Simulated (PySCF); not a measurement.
# How good is the calculation?

Mapped SMILES: `[O:1]=[N+:2]([O-:3])[c:4]1[cH:5][cH:6][cH:7][cH:8][cH:9]1` (H(Xn): hydrogen on atom n).

Published estimates (parent shift plus substituent increments) and measurements: δ ¹³C C7 134.6; C6/C8 129.4; C5/C9 123.6; δ ¹H H(C5)/H(C9) 8.27; H(C7) 7.73; H(C6)/H(C8) 7.60 ppm (estimated from measurements, as parent shift plus tabulated substituent increment; solution, not stated per compound (mostly CDCl3 or CCl4); Pretsch, Buehlmann, Badertscher, Structure Determination of Organic Compounds, 4th ed. (2009)).
δ ¹⁷O O1/O3 573.8 ppm (measured; liquid, neat, 295 K; 17O NMR survey of organic solvents and oxofluorinated compounds, PMC5915748).

Isolated molecule, one averaged value for each set of equivalent atoms, no relativistic terms, one conformer. PBE0-D3(BJ)/def2-TZVP geometry; σ from GIAO-B97-2/pcSseg-2; PySCF.

(1) How close does the calculation come?

(2) How far are the unscaled ¹³C shifts from the references?

(3) How far are the unscaled ¹H shifts from the references?

Results:

(1) 
Reference values: estimated from measurements, as parent shift plus tabulated substituent increment (solution, not stated per compound (mostly CDCl3 or CCl4); Pretsch, Buehlmann, Badertscher, Structure Determination of Organic Compounds, 4th ed. (2009)).
```json
{"atoms": "C7", "quantity": "δ ¹³C", "reference": "134.6", "computed": "141.4", "computed, scaled": "134.4"}
{"atoms": "C6/C8", "quantity": "δ ¹³C", "reference": "129.4", "computed": "135.2", "computed, scaled": "128.5"}
{"atoms": "C5/C9", "quantity": "δ ¹³C", "reference": "123.6", "computed": "131.7", "computed, scaled": "125.0"}
{"atoms": "H(C5)/H(C9)", "quantity": "δ ¹H", "reference": "8.27", "computed": "8.81", "computed, scaled": "8.40"}
{"atoms": "H(C7)", "quantity": "δ ¹H", "reference": "7.73", "computed": "7.93", "computed, scaled": "7.58"}
{"atoms": "H(C6)/H(C8)", "quantity": "δ ¹H", "reference": "7.60", "computed": "7.77", "computed, scaled": "7.43"}
```

Reference values: measured (liquid, neat, 295 K; 17O NMR survey of organic solvents and oxofluorinated compounds, PMC5915748).
```csv
atoms,quantity,reference,computed,"computed, scaled"
O1/O3,δ ¹⁷O vs D2O (external),573.8,–,539.1
```

Computed shifts are σ(ref) − σ with the named reference compound (TMS for H and C) calculated as an isolated molecule at the same level. The measured values may be among those fitted. Expected solution values come from regression of measured δ (H and C: mostly CDCl3, vs TMS) on computed σ: ¹³C: δ = 176.83 − 0.965σ (rms 2.0 ppm, 507 shifts, 2.1 ppm with the 1 outlier that the fit left out); ¹H: δ = 29.81 − 0.938σ (rms 0.14 ppm, 293 shifts, 0.16 ppm with the 4 outliers that the fit left out); ¹⁷O: δ = 275.01 − 0.945σ (rms 12.8 ppm, 79 shifts vs liquid water, solution or neat liquid). A few per cent of atoms miss by over 2 rms, more outside the fitted compound classes.

(2) Mean signed difference +6.90 ppm, mean absolute 6.90 ppm over 3 comparisons; the largest is +8.1 ppm at C5/C9 (aromatic CH).

(3) Mean signed difference +0.30 ppm, mean absolute 0.30 ppm over 3 comparisons; the largest is +0.54 ppm at H(C5)/H(C9) (hydrogen on an aromatic CH).

7 of the 29 published NMR values on file for this molecule are compared. The rest: values from further sources, values whose atom or origin is in doubt.

Time and hardware: the B97-2/pcSseg-2 NMR shielding run behind this (14 atoms in its input) took 67 s of wall time on 2 threads of Intel Xeon Platinum 8259CL, with a peak memory of 2.3 GiB. The host was shared with other jobs.
